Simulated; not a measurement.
System: hcp Ti. Method: LDA (plane waves, PAW).

Run with plane-wave cutoff 520 eV, 24×24×14 k mesh (along the axes of the cell as run), Fermi–Dirac smearing of 0.031 eV width (set automatically), no spin polarisation, scalar-relativistic PAW data made under PBE.

Computed at the level's own relaxed cell.

Elastic tensor (GPa, Voigt notation, ions relaxed):

```
  185.3    98.6    92.1     0.0     0.0     0.0
   98.6   185.3    92.1     0.0     0.0     0.0
   92.1    92.1   207.5     0.0     0.0     0.0
    0.0     0.0     0.0    36.5     0.0     0.0
    0.0     0.0     0.0     0.0    36.5     0.0
    0.0     0.0     0.0     0.0     0.0    43.3
```

**Question.** Work out the Voigt, Reuss and Hill averages of the bulk and shear moduli, Young's modulus and Poisson's ratio from the printed constants.

**Answer.** K_V = [C11 + C22 + C33 + 2(C12 + C13 + C23)]/9 = [578.1 + 2 × 282.8]/9 = 127.1 GPa. G_V = [578.1 − 282.8 + 3 × 116.3]/15 = 42.9 GPa. From the compliances S = C⁻¹, K_R = 126.9 and G_R = 42.0 GPa. Hill means: K = 127.0, G = 42.5 GPa. E = 9KG/(3K + G) = 115 GPa, ν = (3K − 2G)/(6K + 2G) = 0.35, K/G = 2.99.

Measured, for comparison: elastic constant C11 176 GPa, elastic constant C12 87 GPa, elastic constant C44 51 GPa, elastic constant C33 191 GPa (4 K, no zero-point or thermal correction; as tabulated in Ferrari et al. (2019), arXiv:1905.01197). Computed less measured: elastic constant C11 +5 %, elastic constant C12 +13 %, elastic constant C44 -28 %, elastic constant C33 +9 %. A static lattice is as a rule a little smaller and stiffer than an uncorrected measurement, which can account for part of this in the elastic constant C11.

The computed numbers hold no vibrational or temperature effects.

The program is a code for electronic structure.
